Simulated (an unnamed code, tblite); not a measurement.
# The cluster RuO2: spin-state energies by level

Aim: set other spin states of the cluster RuO2 against its singlet, on many levels of theory.

Program: unnamed code, Gaussian basis. Level of theory: as each input shows. These are calculated values, not measurements.

Levels to be run: triplet, relaxed (GFN1-xTB, GFN2-xTB, PBE0-D4/def2-TZVP, PBE-D4/def2-TZVP, r2SCAN-D4/def2-TZVP, ωB97X-V/def2-TZVP, HSE06-D4/def2-TZVP, LC-ωPBE/def2-TZVP, HF/def2-TZVP, ωB97M-V/def2-TZVP, CCSD(T)/def2-TZVPP, MP2/def2-TZVP, RPA/def2-TZVP); quintet, relaxed (GFN1-xTB, GFN2-xTB, PBE0-D4/def2-TZVP, PBE-D4/def2-TZVP, r2SCAN-D4/def2-TZVP, ωB97X-V/def2-TZVP, HSE06-D4/def2-TZVP, LC-ωPBE/def2-TZVP, HF/def2-TZVP, ωB97M-V/def2-TZVP, CCSD(T)/def2-TZVPP, MP2/def2-TZVP, RPA/def2-TZVP); broken-symmetry singlet, at the geometry of the singlet (PBE0-D4/def2-TZVP, PBE-D4/def2-TZVP, r2SCAN-D4/def2-TZVP); the singlet's energies come from earlier runs.

5 further runs of the same task are left out: 1 that didn't finish, 4 set aside as unsound or not needed. Runs told in other sessions of the task aren't counted.

## 1. The relaxed structure

The geometry is that of the singlet, from an earlier relaxation (B3LYP-D4/def2-TZVP). At that level it is the lowest of the isomers that a small search found.

3 atoms, charge 0, spin multiplicity 1.

Atoms are counted from 1 here; the program's logs count them from 0.

Bond lengths: Ru1–O2 1.672 Å, Ru1–O3 1.672 Å. Angles: O2–Ru1–O3 154.7°.

Ru takes a core potential in the def2 sets. No spin-orbit coupling is included.

## 2. Relaxing the triplet

The input, in.yaml:

```yaml
crystal:
  periodic: [false, false, false]
  atoms:
    - {symbol: Ru, position_ang: [0.013916, 0.135537, -0.202281]}
    - {symbol: O, position_ang: [-1.598902, -0.304544, -0.167037]}
    - {symbol: O, position_ang: [1.584986, 0.169006, 0.369308]}
basis:
  gaussian: {orbitals: def2-TZVP}
magnetization: {spin_polarized: true, initial_magnetization: 2}
hamiltonian: {xc: {name: B3LYP}, dispersion: d4}
scf: {omitted_lower_state_checks: [starts]}
output: {orbitals: {seedname: orbitals}}
relax: {f_tol: 0.02, max_steps: 100}
```

Started as:

```sh
$ dft run in.yaml --threads 4 --pin off --events-out ev --progress --plain --max-ram 3916MiB
```

The log of the run, cut to the lines that bear on the results:

```text
Functional definition: B3LYP
  name "B3LYP"
  cite "Stephens, Devlin, Chabalowski & Frisch, J. Phys. Chem. 98, 11623 (1994) doi:10.1021/j100096a001"
  cite "Becke, Phys. Rev. A 38, 3098 (1988) doi:10.1103/PhysRevA.38.3098"
  cite "Lee, Yang & Parr, Phys. Rev. B 37, 785 (1988) doi:10.1103/PhysRevB.37.785"
  cite "Vosko, Wilk & Nusair, Can. J. Phys. 58, 1200 (1980) doi:10.1139/p80-159"
[...]
680 factors; their error is unknown
[...]
mean field -6677.21597447 eV, -245.3831610823 hartree, gradient 1.1e-9 eV, S^2 2.010298; 0 other end points of the search recorded, 0 dependent functions left out
[...]
reference -6677.21619699 eV, -245.3831692597 hartree; 17, 15 occupied and 85, 87 virtual orbitals, 680 factors
[...]
680 factors; their error is unknown
[...]
mean field -6677.33939198 eV, -245.3876965920 hartree, gradient 9.5e-6 eV, S^2 2.005522; 0 other end points of the search recorded, 0 dependent functions left out
[...]
reference -6677.33961296 eV, -245.3877047128 hartree; 17, 15 occupied and 85, 87 virtual orbitals, 680 factors
Total energy: -6677.42735412 eV, -245.3909291410 hartree
Atom 0 at     0.022267     0.216875    -0.323671 Å, force     0.000087     0.000850    -0.001268 eV/Å
Atom 1 at    -1.545451    -0.336642    -0.096635 Å, force    -0.000085    -0.000431     0.000627 eV/Å
Atom 2 at     1.523184     0.119766     0.420295 Å, force    -0.000002    -0.000419     0.000641 eV/Å
Dipole moment:     0.021429     0.208711    -0.311483 e Å
Checks for a lower state left out: starts
```

Run time: 18 s. Hardware: 4 threads of Arm Neoverse V2, shared host.

Relaxation path:

```
step  energy from step 1 (eV)  largest force component (eV/Å)
   1                   0.0000                          1.0785
   2                  -0.0633                          0.4864
   3                  -0.1024                          0.9717
   4                  -0.1244                          0.0309
   5                  -0.1244                          0.0013
```

Close pairs (by a distance rule), those that changed most:

```
  bond  before (Å)  after (Å)  change (Å)
Ru1–O3       1.672      1.678      +0.006
Ru1–O2       1.672      1.678      +0.006
```

## 3. Triplet, GFN1-xTB

Tight binding, by tblite at 300 K electronic temperature and without a spin-polarisation term:

```python
tblite.interface.Calculator('GFN1-xTB', numbers, positions, charge=0, uhf=2).singlepoint()
```

Energy -341.8145 eV.

## 4. Triplet, GFN2-xTB

Tight binding, by tblite at 300 K electronic temperature and without a spin-polarisation term:

```python
tblite.interface.Calculator('GFN2-xTB', numbers, positions, charge=0, uhf=2).singlepoint()
```

Energy -302.2323 eV.

## 5. Triplet, PBE0-D4/def2-TZVP

start.molden holds the orbitals of an earlier run on this state, given as this run's starting guess.

The input, in.yaml:

```yaml
crystal:
  periodic: [false, false, false]
  atoms:
    - {symbol: Ru, position_ang: [0.022267, 0.216875, -0.323671]}
    - {symbol: O, position_ang: [-1.545451, -0.336642, -0.096635]}
    - {symbol: O, position_ang: [1.523184, 0.119766, 0.420295]}
basis:
  gaussian: {orbitals: def2-TZVP, initial_orbitals: start.molden}
magnetization: {spin_polarized: true, initial_magnetization: 2}
hamiltonian: {xc: pbe0, dispersion: d4}
output: {orbitals: {seedname: orbitals}}
```

The command is unchanged.

The log of the run, cut to the lines that bear on the results:

```text
Functional definition: PBE0
  name "PBE0"
  cite "Adamo & Barone, J. Chem. Phys. 110, 6158 (1999) doi:10.1063/1.478522"
  cite "Perdew, Burke & Ernzerhof, Phys. Rev. Lett. 77, 3865 (1996) doi:10.1103/PhysRevLett.77.3865"
  parent pbe
[...]
680 factors; their error is unknown
[...]
mean field -6671.58231427 eV, -245.1761278887 hartree, gradient 2.9e-6 eV, S^2 2.009024; 5 other end points of the search recorded, 0 dependent functions left out
reference -6671.58235229 eV, -245.1761292858 hartree; 17, 15 occupied and 85, 87 virtual orbitals, 680 factors
Total energy: -6671.62667957 eV, -245.1777582833 hartree
```

Run time: 3.7 s. Hardware: 4 threads of Arm Neoverse V2, shared host.

HOMO -7.49 eV, LUMO -4.48 eV (over both spins); ⟨S²⟩ 2.009 (pure: 2.00).

## 6. Triplet, PBE-D4/def2-TZVP

Edit in.yaml of step 5 so:

```diff
@@ -9,3 +9,4 @@
 magnetization: {spin_polarized: true, initial_magnetization: 2}
-hamiltonian: {xc: pbe0, dispersion: d4}
+hamiltonian: {xc: pbe, dispersion: d4}
+scf: {omitted_lower_state_checks: [starts]}
 output: {orbitals: {seedname: orbitals}}
```

Launched as before.

The log of the run, cut to the lines that bear on the results:

```text
Functional definition: PBE
  name "PBE"
  cite "Perdew, Burke & Ernzerhof, Phys. Rev. Lett. 77, 3865 (1996) doi:10.1103/PhysRevLett.77.3865"
  parent pbe
[...]
656 factors; their error is unknown
[...]
mean field -6674.06035251 eV, -245.2671941140 hartree, gradient 6.5e-6 eV, S^2 2.005270; 0 other end points of the search recorded, 0 dependent functions left out
reference -6674.06040376 eV, -245.2671959974 hartree; 17, 15 occupied and 85, 87 virtual orbitals, 656 factors
Total energy: -6674.11354611 eV, -245.2691489429 hartree
Checks for a lower state left out: starts
```

Wall time 1.9 s (4 threads of Arm Neoverse V2, shared host).

Report: HOMO -6.14 eV, LUMO -5.87 eV (over both spins); ⟨S²⟩ 2.005 (pure: 2.00).

## 7. Triplet, r2SCAN-D4/def2-TZVP

Edit in.yaml of step 6 so:

```diff
@@ -9,3 +9,3 @@
 magnetization: {spin_polarized: true, initial_magnetization: 2}
-hamiltonian: {xc: pbe, dispersion: d4}
+hamiltonian: {xc: r2scan, dispersion: d4}
 scf: {omitted_lower_state_checks: [starts]}
```

The command is unchanged.

The log of the run, cut to the lines that bear on the results:

```text
Functional definition: r2SCAN
  name "r2SCAN"
  cite "Furness, Kaplan, Ning, Perdew & Sun, J. Phys. Chem. Lett. 11, 8208 (2020) doi:10.1021/acs.jpclett.0c02405"
  cite "Furness, Kaplan, Ning, Perdew & Sun, J. Phys. Chem. Lett. 11, 9248 (2020) doi:10.1021/acs.jpclett.0c03077"
  parent r2scan
[...]
656 factors; their error is unknown
[...]
mean field -6676.22160037 eV, -245.3466185079 hartree, gradient 4.3e-6 eV, S^2 2.009684; 0 other end points of the search recorded, 0 dependent functions left out
reference -6676.22162259 eV, -245.3466193246 hartree; 17, 15 occupied and 85, 87 virtual orbitals, 656 factors
Total energy: -6676.23287363 eV, -245.3470327926 hartree
Checks for a lower state left out: starts
```

Wall time 4.3 s (4 threads of Arm Neoverse V2, shared host).

Report: HOMO -6.62 eV, LUMO -5.45 eV (over both spins); ⟨S²⟩ 2.010 (pure: 2.00).

## 8. Triplet, ωB97X-V/def2-TZVP

Edit in.yaml of step 7 so:

```diff
@@ -9,3 +9,3 @@
 magnetization: {spin_polarized: true, initial_magnetization: 2}
-hamiltonian: {xc: r2scan, dispersion: d4}
+hamiltonian: {xc: {name: wB97X-V}}
 scf: {omitted_lower_state_checks: [starts]}
```

Same command.

The log of the run, cut to the lines that bear on the results:

```text
Functional definition: wB97X-V
  name "wB97X-V"
  cite "Mardirossian & Head-Gordon, Phys. Chem. Chem. Phys. 16, 9904 (2014) doi:10.1039/C3CP54374A"
  cite "Becke, J. Chem. Phys. 107, 8554 (1997) doi:10.1063/1.475007"
  cite "Vydrov & Van Voorhis, J. Chem. Phys. 133, 244103 (2010) doi:10.1063/1.3521275"
[...]
      + integral(e_c_pw_opposite_spin*poly(b97_u_opposite, cos0, cos1)) + vv10(b, c)
[...]
667 factors; their error is unknown
134 factors; integrals over basis functions are off by at most 2.2e-5 eV
[...]
mean field -6673.25100559 eV, -245.2374511633 hartree, gradient 3.1e-6 eV, S^2 2.004222; 0 other end points of the search recorded, 0 dependent functions left out
reference -6673.25100459 eV, -245.2374511266 hartree; 17, 15 occupied and 85, 87 virtual orbitals, 667 factors
Total energy: -6673.25100459 eV, -245.2374511266 hartree
Checks for a lower state left out: starts
```

Run time: 9 s. Hardware: 4 threads of Arm Neoverse V2, shared host.

Report: HOMO -9.74 eV, LUMO -2.25 eV (over both spins); ⟨S²⟩ 2.004 (pure: 2.00).

## 9. Triplet, HSE06-D4/def2-TZVP

Edit in.yaml of step 8 so:

```diff
@@ -9,3 +9,3 @@
 magnetization: {spin_polarized: true, initial_magnetization: 2}
-hamiltonian: {xc: {name: wB97X-V}}
+hamiltonian: {xc: hse06, dispersion: d4}
 scf: {omitted_lower_state_checks: [starts]}
```

Same command.

The log of the run, cut to the lines that bear on the results:

```text
Functional definition: HSE06
  name "HSE06"
  cite "Heyd, Scuseria & Ernzerhof, J. Chem. Phys. 118, 8207 (2003) doi:10.1063/1.1564060"
  cite "Krukau, Vydrov, Izmaylov & Scuseria, J. Chem. Phys. 125, 224106 (2006) doi:10.1063/1.2404663"
  cite "Heyd & Scuseria, J. Chem. Phys. 120, 7274 (2004) doi:10.1063/1.1668634"
  cite "Ernzerhof & Perdew, J. Chem. Phys. 109, 3313 (1998) doi:10.1063/1.476928"
[...]
680 factors; their error is unknown
54 factors; integrals over basis functions are off by at most 3.1e-5 eV
[...]
mean field -6671.41454885 eV, -245.1699626232 hartree, gradient 5.5e-6 eV, S^2 2.009186; 0 other end points of the search recorded, 0 dependent functions left out
reference -6671.41459950 eV, -245.1699644844 hartree; 17, 15 occupied and 85, 87 virtual orbitals, 680 factors
Total energy: -6671.45621759 eV, -245.1714939212 hartree
Checks for a lower state left out: starts
```

Wall time 2.6 s (4 threads of Arm Neoverse V2, shared host).

Report: HOMO -7.09 eV, LUMO -4.87 eV (over both spins); ⟨S²⟩ 2.009 (pure: 2.00).

## 10. Triplet, LC-ωPBE/def2-TZVP

Edit in.yaml of step 9 so:

```diff
@@ -9,3 +9,3 @@
 magnetization: {spin_polarized: true, initial_magnetization: 2}
-hamiltonian: {xc: hse06, dispersion: d4}
+hamiltonian: {xc: {name: LC-wPBE}}
 scf: {omitted_lower_state_checks: [starts]}
```

The command is unchanged.

The log of the run, cut to the lines that bear on the results:

```text
Functional definition: LC-wPBE
  name "LC-wPBE"
  cite "Vydrov & Scuseria, J. Chem. Phys. 125, 234109 (2006) doi:10.1063/1.2409292"
  cite "Heyd & Scuseria, J. Chem. Phys. 120, 7274 (2004) doi:10.1063/1.1668634"
  cite "Ernzerhof & Perdew, J. Chem. Phys. 109, 3313 (1998) doi:10.1063/1.476928"
  cite "Perdew, Burke & Ernzerhof, Phys. Rev. Lett. 77, 3865 (1996) doi:10.1103/PhysRevLett.77.3865"
  parent pbe
[...]
656 factors; their error is unknown
174 factors; integrals over basis functions are off by at most 9.6e-5 eV
[...]
mean field -6673.69901748 eV, -245.2539152968 hartree, gradient 5.6e-6 eV, S^2 2.008250; 0 other end points of the search recorded, 0 dependent functions left out
reference -6673.69901749 eV, -245.2539152971 hartree; 17, 15 occupied and 85, 87 virtual orbitals, 656 factors
Total energy: -6673.69901749 eV, -245.2539152971 hartree
Checks for a lower state left out: starts
```

Run time: 2.7 s. Hardware: 4 threads of Arm Neoverse V2, shared host.

From the report: HOMO -10.22 eV, LUMO -1.89 eV (over both spins); ⟨S²⟩ 2.008 (pure: 2.00).

## 11. Triplet, HF/def2-TZVP

Edit in.yaml of step 10 so:

```diff
@@ -9,3 +9,3 @@
 magnetization: {spin_polarized: true, initial_magnetization: 2}
-hamiltonian: {xc: {name: LC-wPBE}}
+hamiltonian: {xc: hf}
 scf: {omitted_lower_state_checks: [starts]}
```

The command is unchanged.

The log of the run, cut to the lines that bear on the results:

```text
Functional definition: HF
  name "HF"
  cite "Fock, Z. Phys. 61, 126 (1930) doi:10.1007/BF01340294"
  parent pbe
[...]
841 factors; their error is unknown
[...]
mean field -6634.20751118 eV, -243.8026292085 hartree, gradient 3.6e-6 eV, S^2 3.213332; 1 other end points of the search recorded, 0 dependent functions left out
reference -6634.20751118 eV, -243.8026292085 hartree; 17, 15 occupied and 85, 87 virtual orbitals, 841 factors
Total energy: -6634.20751118 eV, -243.8026292085 hartree
Checks for a lower state left out: starts
```

Run time: 2.5 s. Hardware: 4 threads of Arm Neoverse V2, shared host.

HOMO -10.31 eV, LUMO 0.10 eV (over both spins); ⟨S²⟩ 3.213 (pure: 2.00); the next solution that the search met lies 0.010 eV higher. Doubts: spin contamination.

## 12. Triplet, ωB97M-V/def2-TZVP

Edit in.yaml of step 11 so:

```diff
@@ -9,3 +9,3 @@
 magnetization: {spin_polarized: true, initial_magnetization: 2}
-hamiltonian: {xc: hf}
+hamiltonian: {xc: {name: wB97M-V}}
 scf: {omitted_lower_state_checks: [starts]}
```

Launched as before.

The log of the run, cut to the lines that bear on the results:

```text
Functional definition: wB97M-V
  name "wB97M-V"
  cite "Mardirossian & Head-Gordon, J. Chem. Phys. 144, 214110 (2016) doi:10.1063/1.4952647"
  cite "Becke, J. Chem. Phys. 107, 8554 (1997) doi:10.1063/1.475007"
  cite "Vydrov & Van Voorhis, J. Chem. Phys. 133, 244103 (2010) doi:10.1063/1.3521275"
  # Of w^i u^j: cxij and so on, Table III.
[...]
  gx(w, u) = 1 - cx + cx01*u + cx10*w
[...]
667 factors; their error is unknown
134 factors; integrals over basis functions are off by at most 2.2e-5 eV
[...]
mean field -6672.42294306 eV, -245.2070204268 hartree, gradient 6.6e-6 eV, S^2 2.005965; 0 other end points of the search recorded, 0 dependent functions left out
reference -6672.42300040 eV, -245.2070225338 hartree; 17, 15 occupied and 85, 87 virtual orbitals, 667 factors
Total energy: -6672.42300040 eV, -245.2070225338 hartree
Checks for a lower state left out: starts
```

It took 11 s on 4 threads of Arm Neoverse V2, shared host.

HOMO -9.79 eV, LUMO -2.30 eV (over both spins); ⟨S²⟩ 2.006 (pure: 2.00).

## 13. Triplet, CCSD(T)/def2-TZVPP

The input, in.yaml:

```yaml
crystal:
  periodic: [false, false, false]
  atoms:
    - {symbol: Ru, position_ang: [0.022267, 0.216875, -0.323671]}
    - {symbol: O, position_ang: [-1.545451, -0.336642, -0.096635]}
    - {symbol: O, position_ang: [1.523184, 0.119766, 0.420295]}
basis:
  gaussian: {orbitals: def2-TZVPP, initial_orbitals: start.molden}
magnetization: {spin_polarized: true, initial_magnetization: 2}
correlation: {method: ccsd_t}
scf: {omitted_lower_state_checks: [starts, cluster_reference]}
output: {orbitals: {seedname: orbitals}}
```

The command is unchanged.

The log of the run, cut to the lines that bear on the results:

```text
Functional definition: HF
  name "HF"
  cite "Fock, Z. Phys. 61, 126 (1930) doi:10.1007/BF01340294"
  parent pbe
[...]
818 factors; integrals over basis functions are off by at most 6.5e-4 eV
[...]
mean field -6634.38101796 eV, -243.8090054649 hartree, gradient 1.9e-6 eV, S^2 3.197739; 1 other end points of the search recorded, 0 dependent functions left out
[...]
second order -26.80434924 eV of doubles, -0.00000000 eV of singles
cycle   1  -25.28966648 eV  change     1.5e0 eV  update   2.4e-1
[...]
cycle  22  -28.15545471 eV  change    2.5e-5 eV  update   1.4e-5
perturbative correction -1.92512425 eV, -0.0707470114 hartree
WARN: the results are in doubt because among natural orbitals full CI differs from the method by -0.218 eV
Total energy: -6664.46159692 eV, -244.9144463523 hartree
In doubt: among natural orbitals full CI differs from the method by -0.218 eV
Checks for a lower state left out: starts, cluster_reference
```

Run time: 18 s. Hardware: 4 threads of Arm Neoverse V2, shared host; peak memory 1 GiB.

From the report: Hartree-Fock HOMO -10.29 eV, LUMO 0.10 eV (over both spins); ⟨S²⟩ 3.198 (pure: 2.00); T1 0.101; the next solution that the search met lies 0.013 eV higher. Doubts: state flagged by the program, large T1 diagnostic, spin contamination.

(Continued in part 2 of 3.)
